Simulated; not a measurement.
With LDA in a plane-wave PAW code, ScCuO2 in the trigonal phase (R-3m; Sc on 3b, Cu on 3a, O on 6c) relaxes to a = 3.167 Å, c = 16.757 Å. Sc has 6 nearest neighbours from 2.09 Å (octahedral); Cu has 2 nearest neighbours from 1.79 Å (linear). Its formation energy from the elements is -2.49 eV/atom, with no fitted shifts.

The Kohn–Sham gap is 2.18 eV (direct). The valence maximum lies at L and the conduction minimum at L (3 equivalent valleys). The electron mass is 0.30, 0.91, 1.9 mₑ (principal values). The hole mass is 0.32, 2.1, 30 mₑ (principal values).

Measured, for comparison: gap (eV) 3.93 [optical gap; temperature not stated; as given in Xiaoming Wang, Weiwei Meng, Yanfa Yan, Journal of Applied Physics (2017), arXiv:1706.03877] against 2.18. The calculation is for a static lattice.

The workflow started from a Materials Project entry (that database holds measured and hypothetical structures alike); the Crystallography Open Database files this formula in space group No. 166, but the cells were not matched. Its standing as an ambient phase is unchecked. Symmetry was held in the LDA relaxation; its stability against distortions is not shown here. No spin polarisation was allowed. No Hubbard U is applied. The references are the lowest solids computed at this level, not always the standard phases (solids in place of the gases).

Potentials: the later of the program's two PAW sets.
